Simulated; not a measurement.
In the unnamed program at the PBEsol level (PAW), Ni in the fcc (Cu type) structure (Fm-3m) relaxes to a = 3.457 Å. Ni has 12 nearest neighbours from 2.44 Å (cuboctahedral).

Electronic character: metallic (no gap). The magnetic state found is non-magnetic (starting moments vanished).

The bulk modulus is 234 GPa. The relaxed-ion elastic constants in GPa are C11 = 306, C12 = 199, C44 = 144. The elastic constants imply a Debye temperature near 490 K.

Measured, for comparison: a (Å) 3.508 [static lattice; 0 K; as given in Daniel Mejia-Rodriguez, S. B. Trickey, Physical review. B. (2018), arXiv:1807.09216] against 3.457; B₀ (GPa) 192 [static lattice; 0 K; as given in Daniel Mejia-Rodriguez, S. B. Trickey, Physical review. B. (2018), arXiv:1807.09216] against 234; C11 (GPa) 261 [0 K or low temperature; 0 K; as given in Changle Li, Song Lu, Levente Vitos, Scripta Materialia (2021), arXiv:2102.01972] against 306. The calculation is for a static lattice.

The PBEsol relaxation kept the symmetry of its start. The workflow began spin-polarised and lost its moments. Textbook magnetic order: ferromagnetic. As this level gives no gap, shear constants depend on the k-mesh and smearing (Fermi–Dirac, 0.1 eV here). On the denser mesh and wider smearing of the elastic run this cell carries a stress of 0.6 GPa.

Potentials: the earlier of the program's two PAW sets. The files were generated under PBE; for other functionals the program regenerates the frozen cores, and for LDA and PBEsol the local potential too.
